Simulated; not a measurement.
With DFT-LDA with PAW potentials, W in the bcc (W type) structure (Im-3m) relaxes to a = 3.136 Å.

Electronic character: metallic (no gap).

An equation-of-state fit gives a bulk modulus of 335 GPa. The relaxed-ion elastic constants in GPa are C11 = 567, C12 = 219, C44 = 150. The elastic constants imply a Debye temperature near 378 K.

Measured, for comparison: a (Å) 3.160 [static lattice; 0 K; as given in Daniel Mejia-Rodriguez, S. B. Trickey, Physical review. B. (2018), arXiv:1807.09216] against 3.136; B₀ (GPa) 312 [static lattice; 0 K; as given in Vázquez-Parga, Fernández-Martínez, Viñes, J. Chem. Theory Comput. (2023), doi:10.1021/acs.jctc.3c00612] against 335; C11 (GPa) 533 [0 K or low temperature; 0 K; as given in Rui Wang, Xiaoxiao Ma, Linfeng Zhang et al., Physical Review Materials (2022), arXiv:2209.12322] against 567. The calculation is for a static lattice.

Symmetry was held in the LDA relaxation. The run is not spin-polarised. As this level gives no gap, shear constants depend on the k-mesh and smearing (Fermi–Dirac, 0.1 eV here). Spin–orbit coupling is left out wherever it is not named.

Potentials: the earlier of the program's two PAW sets. The files were generated under PBE; for other functionals the program regenerates the frozen cores, and for LDA and PBEsol the local potential too.
